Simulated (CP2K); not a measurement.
# HF/def2-SVPD run of CHCl2F (dichlorofluoromethane)

Aim: the energy change on altering one bond length of CHCl2F (dichlorofluoromethane) at HF/def2-SVPD, from 2 runs. 

Program for the calculation: CP2K 2026.2.

**What was measured.**

From NIST CCCBDB, for the gas: dipole moment 1.29 D.

The runs below are set against these values where they give the same quantity.

## 1. The structure to begin with

CHCl2F: 5 atoms, total charge 0, spin state singlet. SMILES: `FC(Cl)Cl`. Geometry: relaxed at PBE0-D4/def2-TZVP.

Bond lengths: F1–C2 1.340 Å, C2–Cl3 1.759 Å, C2–Cl4 1.759 Å, C2–H5 1.088 Å. Angles: F1–C2–Cl3 109.4°, F1–C2–Cl4 109.4°, Cl3–C2–Cl4 111.6°, F1–C2–H5 109.7°, Cl3–C2–H5 108.4°, Cl4–C2–H5 108.4°.

## 2. A single-point energy at HF/def2-SVPD

Input file qs.inp:

```
&GLOBAL
   PROJECT qs
   RUN_TYPE ENERGY
   PRINT_LEVEL MEDIUM
&END
&FORCE_EVAL
   METHOD QUICKSTEP
   &DFT
      BASIS_SET_FILE_NAME ./def2_svpd.basis
      POTENTIAL_FILE_NAME POTENTIAL
      CHARGE 0
      MULTIPLICITY 1
      &QS
         METHOD GAPW
         EPS_DEFAULT 1.0E-10
      &END
      &MGRID
         CUTOFF 280
         REL_CUTOFF 50
         NGRIDS 4
      &END
      &POISSON
         PERIODIC NONE
         POISSON_SOLVER MULTIPOLE
      &END
      &SCF
         SCF_GUESS ATOMIC
         EPS_SCF 1.0E-07
         MAX_SCF 150
         ADDED_MOS 10
         &DIAGONALIZATION
            ALGORITHM STANDARD
         &END
         &MIXING
            METHOD DIRECT_P_MIXING
            ALPHA 0.4
         &END
      &END
      &XC
         &XC_FUNCTIONAL NONE
         &END
         ! exact exchange
         &HF
            FRACTION 1
            &SCREENING
               EPS_SCHWARZ 1.0E-10
               SCREEN_ON_INITIAL_P F
            &END
            &INTERACTION_POTENTIAL
               POTENTIAL_TYPE COULOMB
            &END
            &MEMORY
               MAX_MEMORY 1050
            &END
         &END
      &END
      &PRINT
         &MOMENTS
            PERIODIC F
            REFERENCE COM
            MAX_MOMENT 1
         &END
         &MO ON
            ENERGIES T
            OCCUPATION_NUMBERS T
            NDIGITS 6
            &EACH
               QS_SCF 0
            &END
            ADD_LAST NUMERIC
         &END
         &LOWDIN ON
         &END
         &HIRSHFELD OFF
         &END
      &END
   &END
   ! structure
   &SUBSYS
      ! vacuum box
      &CELL
         ABC [angstrom] 11.2 10.6 11
         PERIODIC NONE
      &END
      &COORD
         UNIT bohr
         F     -1.1160722     0.2503887     2.3251190
         C      0.0120942     0.1878388     0.0580146
         Cl     2.7588112    -1.6758091     0.2398062
         Cl    -2.1172492    -0.9924842    -2.2054994
         H      0.5567133     2.0907930    -0.4960531
      &END
      &TOPOLOGY
         &CENTER_COORDINATES
         &END
      &END
      &KIND F
         BASIS_SET def2-SVPD
         POTENTIAL ALL
         LEBEDEV_GRID 194
         RADIAL_GRID 100
      &END
      &KIND C
         BASIS_SET def2-SVPD
         POTENTIAL ALL
         LEBEDEV_GRID 194
         RADIAL_GRID 100
      &END
      &KIND Cl
         BASIS_SET def2-SVPD
         POTENTIAL ALL
         LEBEDEV_GRID 194
         RADIAL_GRID 100
      &END
      &KIND H
         BASIS_SET def2-SVPD
         POTENTIAL ALL
         LEBEDEV_GRID 194
         RADIAL_GRID 100
      &END
   &END
&END
```

Launch:

```console
$ OMP_NUM_THREADS=1 cp2k.psmp qs.inp > qs.out
```

The log of the run:

```text
CP2K| version string:                                       CP2K version 2026.2
[...]
 GLOBAL| Method name                                                        CP2K
[...]
 GLOBAL| Run type                                                         ENERGY
[...]
 DFT| Spin restricted Kohn-Sham (RKS) calculation                            RKS
 DFT| Multiplicity                                                             1
[...]
 DFT| Charge                                                                   0
[...]
 QS| Method:                                                                GAPW
[...]
 QS| Density cutoff [a.u.]:                                                140.0
[...]
 QS| Relative density cutoff [a.u.]:                                        25.0
[...]
                             - Atoms:                                          5
[...]
                             - Spherical basis functions:                    105
[...]
 Number of electrons:                                                         50
[...]
     1 P_Mix/Diag. 0.40E+00    6.0     0.54104257     -1057.2751615158 -1.06E+03
[...]
    19 DIIS/Diag.  0.77E-07    0.7     0.00000006     -1056.4874155517  0.00E+00
  *** SCF run converged in    19 steps ***
[...]
  Overlap energy of the core charge distribution:               0.00000098817675
  Self energy of the core charge distribution:               -532.77146305613724
  Core Hamiltonian energy:                                   -542.76497870032119
  Hartree energy:                                             130.55863287038420
  Exchange-correlation energy:                                  0.00000000000000
  Hartree-Fock Exchange energy:                               -70.67371567660820
[...]
                     Mulliken Population Analysis
 #  Atom  Element  Kind  Atomic population                           Net charge
       1     F        1          9.525783                             -0.525783
       2     C        2          4.853129                              1.146871
       3     Cl       3         17.384315                             -0.384315
       4     Cl       3         17.384332                             -0.384332
       5     H        4          0.852442                              0.147558
 # Total charge                             50.000000                 -0.000000
[...]
  Dipole moment [Debye]
    X=  0.4853174E+00 Y=  0.1227484E+01 Z= -0.6211957E+00  Total=      1.4588123
 ENERGY| Total FORCE_EVAL ( QS ) energy [hartree]          -1056.487415551746608
[...]
```

Wall time 19 s (1 thread of Arm Neoverse V1, shared host); peak memory 0.71 GiB.

## 3. The distorted shape

Input file molecule.inp:

```
&GLOBAL
 PROJECT_NAME molecule
 RUN_TYPE ENERGY
 PRINT_LEVEL MEDIUM
&END GLOBAL
&FORCE_EVAL
 METHOD Quickstep
 &DFT
  BASIS_SET_FILE_NAME ./def2_svpd.basis
  POTENTIAL_FILE_NAME POTENTIAL
  &QS
   METHOD GAPW
   EPS_DEFAULT 1.0E-10
  &END QS
  &MGRID
   CUTOFF 280
   REL_CUTOFF 50
   NGRIDS 4
  &END MGRID
  &POISSON
   PERIODIC NONE
   POISSON_SOLVER MULTIPOLE
  &END POISSON
  &SCF
   SCF_GUESS ATOMIC
   EPS_SCF 1.0E-07
   MAX_SCF 80
   ADDED_MOS 3
   &DIAGONALIZATION
    ALGORITHM STANDARD
   &END DIAGONALIZATION
   &MIXING
    METHOD DIRECT_P_MIXING
    ALPHA 0.4
   &END MIXING
  &END SCF
  &XC
   &XC_FUNCTIONAL NONE
   &END XC_FUNCTIONAL
   &HF
    FRACTION 1
    &SCREENING
     EPS_SCHWARZ 1.0E-10
    &END SCREENING
    &MEMORY
     MAX_MEMORY 1050
    &END MEMORY
   &END HF
  &END XC
  &PRINT
   &MOMENTS
    PERIODIC F
    REFERENCE COM
    MAX_MOMENT 1
   &END MOMENTS
   &MO ON
    ENERGIES T
    OCCUPATION_NUMBERS T
    NDIGITS 6
    &EACH
     QS_SCF 0
    &END EACH
    ADD_LAST NUMERIC
   &END MO
   &LOWDIN ON
   &END LOWDIN
   &HIRSHFELD OFF
   &END HIRSHFELD
  &END PRINT
 &END DFT
 &SUBSYS
  &CELL
   ABC 11.2 10.6 11.6
   PERIODIC NONE
  &END CELL
  &COORD
   F     -0.889116     0.149051     1.830283
   C      0.006400     0.099400     0.030700
   Cl     1.459900    -0.886800     0.126900
   Cl    -1.120400    -0.525200    -1.167100
   H      0.294600     1.106400    -0.262500
  &END COORD
  &TOPOLOGY
   &CENTER_COORDINATES
   &END CENTER_COORDINATES
  &END TOPOLOGY
  &KIND F
   BASIS_SET def2-SVPD
   POTENTIAL ALL
   LEBEDEV_GRID 194
   RADIAL_GRID 100
  &END KIND
  &KIND C
   BASIS_SET def2-SVPD
   POTENTIAL ALL
   LEBEDEV_GRID 194
   RADIAL_GRID 100
  &END KIND
  &KIND Cl
   BASIS_SET def2-SVPD
   POTENTIAL ALL
   LEBEDEV_GRID 194
   RADIAL_GRID 100
  &END KIND
  &KIND H
   BASIS_SET def2-SVPD
   POTENTIAL ALL
   LEBEDEV_GRID 194
   RADIAL_GRID 100
  &END KIND
 &END SUBSYS
&END FORCE_EVAL
```

Launch:

```console
$ OMP_NUM_THREADS=1 cp2k.psmp -i molecule.inp > molecule.out 2>&1
```

The log of the run:

```text
CP2K| version string:                                       CP2K version 2026.2
[...]
 GLOBAL| Method name                                                        CP2K
[...]
 GLOBAL| Run type                                                         ENERGY
[...]
 DFT| Spin restricted Kohn-Sham (RKS) calculation                            RKS
 DFT| Multiplicity                                                             1
[...]
 DFT| Charge                                                                   0
[...]
 QS| Method:                                                                GAPW
[...]
 QS| Density cutoff [a.u.]:                                                140.0
[...]
 QS| Relative density cutoff [a.u.]:                                        25.0
[...]
                             - Atoms:                                          5
[...]
                             - Spherical basis functions:                    105
[...]
 Number of electrons:                                                         50
[...]
     1 P_Mix/Diag. 0.40E+00    5.8     0.46395291     -1056.5509437578 -1.06E+03
[...]
    23 DIIS/Diag.  0.15E-06    0.6     0.00000005     -1056.3585577421 -2.05E-12
  *** SCF run converged in    23 steps ***
[...]
  Overlap energy of the core charge distribution:               0.00000097205149
  Self energy of the core charge distribution:               -532.77146305613724
  Core Hamiltonian energy:                                   -543.40814482427754
  Hartree energy:                                             131.28782920115611
  Exchange-correlation energy:                                  0.00000000000000
  Hartree-Fock Exchange energy:                               -70.43980736398696
[...]
                     Mulliken Population Analysis
 #  Atom  Element  Kind  Atomic population                           Net charge
       1     F        1          9.560709                             -0.560709
       2     C        2          5.118340                              0.881660
       3     Cl       3         17.270927                             -0.270927
       4     Cl       3         17.270792                             -0.270792
       5     H        4          0.779231                              0.220769
 # Total charge                             50.000000                 -0.000000
[...]
  Dipole moment [Debye]
    X=  0.2083077E+01 Y=  0.4532884E+00 Z= -0.4018345E+01  Total=      4.5488217
 ENERGY| Total FORCE_EVAL ( QS ) energy [hartree]          -1056.358557742145877
[...]
```

Run time: 22 s. Hardware: 1 thread of Arm Neoverse V1, shared host; peak memory 0.71 GiB.

## 4. Outcome

Level: HF/def2-SVPD.

| quantity | value |
| --- | --- |
| first shape: total energy | -1056.48742 Eh |
| first shape: dipole moment | 1.46 D |
| first shape: HOMO energy | -12.63 eV |
| first shape: LUMO energy | 2.52 eV |
| first shape: HOMO–LUMO gap | 15.15 eV |
| distorted shape: total energy | -1056.35856 Eh |
| distorted shape: dipole moment | 4.55 D |
| distorted shape: HOMO energy | -13.33 eV |
| distorted shape: LUMO energy | 0.09 eV |
| distorted shape: HOMO–LUMO gap | 13.42 eV |
| energy change with the F1–C2 bond stretched from 1.340 to 2.011 Å | 3.506 eV |

**Reading.** With the F1–C2 bond stretched from 1.340 to 2.011 Å the energy rises by 3.51 eV (338 kJ/mol). The first shape isn't relaxed at this level, so the change isn't measured from a minimum. The measured dipole moment is 1.29 D (NIST CCCBDB); the computed value is 0.17 D (13 %) too high.
